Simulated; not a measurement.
Rock-salt SnTe (cubic form, which distorts at low temperature) was calculated with Hartree–Fock (PAW).

Settings: plane-wave cutoff 460 eV, 8×8×8 k mesh, Fermi–Dirac smearing 0.01 eV, scalar-relativistic PAW data made under PBE.

Energies at three volumes about the minimum:

| V (Å³/atom) | E − E_lowest (meV/atom) |
|---|---|
| 36.076 | 2.65 |
| 37.104 | 0.00 |
| 37.926 | 2.40 |

Problem. Fit a parabola by hand: where is the minimum, what lattice constant follows, and what is the bulk modulus?

Solution. Slopes: (0.00 − 2.65)/(37.104 − 36.076) = -2.578 and (2.40 − 0.00)/(37.926 − 37.104) = 2.920 meV/Å³. Curvature E″ = 2 × (2.920 − (-2.578))/(37.926 − 36.076) = 5.944 meV/Å⁶. From the middle of the first interval, the slope vanishes at V0 = 36.5900 − (-2.578)/5.944 = 37.024 Å³/atom. B = V0 E″ = 37.024 × 5.944 meV/Å³ × 0.1602 GPa per meV/Å³ = 35.3 GPa. With 8 atoms in the cube, a = (8 × 37.024)^(1/3) = 6.666 Å. The full Birch–Murnaghan fit to all volumes gives V0 = 37.004 Å³/atom and B0 = 35.3 GPa.

Measured, for comparison: bulk modulus 37.8 GPa (temperature not stated, no zero-point or thermal correction; as tabulated in Toher et al. (2017), arXiv:1611.05714); lattice constant a 6.316 Å (room temperature, no zero-point or thermal correction; as tabulated in Maiti et al. (2022), arXiv:2109.01420). Computed (rounded) less measured: bulk modulus -7 %.

Note: the cell's volume is over a tenth larger than the measured one, as Hartree–Fock leaves out electron correlation, including the dispersion attraction that draws the atoms together; symmetry holds this phase in the static calculation, where it need not be a minimum.

The program is a code for electronic structure.
